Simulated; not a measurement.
Relaxed-ion elastic tensor of CdO (rock salt, Fm-3m) in GPa (Voigt order), DFT-PBEsol with PAW potentials; density 8.27 g/cm³, 12.90 Å³ per atom.

```
 213   112   112   0.0   0.0   0.0
 112   213   112   0.0   0.0   0.0
 112   112   213   0.0   0.0   0.0
 0.0   0.0   0.0  47.1   0.0   0.0
 0.0   0.0   0.0   0.0  47.1   0.0
 0.0   0.0   0.0   0.0   0.0  47.1
```

Problem. Is the crystal mechanically stable?

Solution. Yes: the smallest eigenvalue of C is 47.1 GPa.

Problem. Work out the Voigt, Reuss and Hill averages.

Solution. K_V = 145, K_R = 145, K_H = 145; G_V = 48.5, G_R = 48.5, G_H = 48.5 GPa.

Problem. Give Young's modulus, Poisson's ratio, Pugh's ratio and the universal anisotropy index.

Solution. E = 9KG/(3K + G) = 131 GPa; ν = 0.35; K/G = 3.00 (ductile by the Pugh limit of 1.75); A_U = 5G_V/G_R + K_V/K_R − 6 = 0.01.

Problem. Estimate the sound speeds and the Debye temperature.

Solution. v_l = √((K + 4G/3)/ρ) = 5040 m/s, v_t = √(G/ρ) = 2420 m/s, mean 2720 m/s; Θ = (h/k)(3n/4πV)^(1/3) v_m = 346 K.

Problem. Give the Zener ratio and Young's modulus along [100], [110] and [111].

Solution. A = 2C44/(C11 − C12) = 0.93; 1/E = S11 − 2(S11 − S12 − S44/2)Γ with Γ = 0, 1/4, 1/3 gives 136, 130, 128 GPa.

Problem. Solve the Christoffel equation for the three sound speeds along [100], [110], [111].

Solution. Eigenvalues of C_ijkl n_j n_l equal ρv². In km/s, slowest first: [100] 2.39, 2.39, 5.07; [110] 2.39, 2.47, 5.03; [111] 2.45, 2.45, 5.02.

The PBEsol relaxation kept the symmetry of its start; of distortions, only those at the zone centre were tested. The measured gap is 0.84 eV (lower of two indirect gaps; 0 K or low temperature; 100 K; as given in E. Menéndez-Proupin, G. Gutiérrez, E. Palmero et al., Physical Review B (2004), arXiv:cond-mat/0405700), which this level misses. As this level gives no gap, shear constants depend on the k-mesh and smearing (Fermi–Dirac, 0.1 eV here).

Potentials: the later of the program's two PAW sets.
